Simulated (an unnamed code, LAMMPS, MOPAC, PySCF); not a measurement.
Cubic BN, equilibrium lattice constant a

Reference value: 3.593 Å (measured, corrected for zero-point motion; as tabulated in Goldzak et al. (2022), arXiv:2208.04865).

```
level (code)                                 value (Å)
----------------------------------------  ------------
ExTeP BN.extep (LAMMPS)                          3.557
MNDO semi-empirical Hartree-Fock (MOPAC)         3.689
PBE (unnamed code)                                     3.625
PBEsol-D3(BJ) (unnamed code)                           3.593
r²SCAN-D4 (unnamed code)                                   …
LC-ωPBE (unnamed code)                                     …
CCSD (PySCF)                              3.594 ± 0.02
```

Fill in the missing entries.


- r²SCAN-D4 (unnamed code), value (Å): 3.603
- LC-ωPBE (unnamed code), value (Å): 3.590

Errors against the reference: ExTeP BN.extep -1.00 %, MNDO semi-empirical Hartree-Fock (MOPAC) +2.67 %, PBE +0.89 %, PBEsol-D3(BJ) 0.00 %, r²SCAN-D4 +0.28 %, LC-ωPBE -0.08 %, CCSD +0.03 %.

Once the reference is moved by up to 0.11 % (a margin picked here for doubts on the reference and the settings) and values within 0.10 % count as equal, the nearest can be PBEsol-D3(BJ) (0.00 %), CCSD (+0.03 %), LC-ωPBE (-0.08 %) or r²SCAN-D4 (+0.28 %). Farthest off among them: MNDO semi-empirical Hartree-Fock (MOPAC) (+2.67 %). Within 0.5 %: PBEsol-D3(BJ), r²SCAN-D4, LC-ωPBE, CCSD.

A ± on a computed value is a rough bar: the spread of its extrapolation, a floor set from checks against published values, or a statistical error. MNDO semi-empirical Hartree-Fock (MOPAC): the method was fitted mainly to molecules. MNDO semi-empirical Hartree-Fock (MOPAC): the run uses a supercell at the zone centre in place of a k mesh. Cutoffs and k meshes differ between the levels. The unnamed code's density-functional and Hartree–Fock values are scalar-relativistic unless marked +SOC, with PAW data made under PBE.

Empirical potentials (ExTeP BN.extep) are fitted to chosen data: where that held the value shown, agreement is built in, and what lay outside the fit can be far off.

Differences are worked out from the printed values.
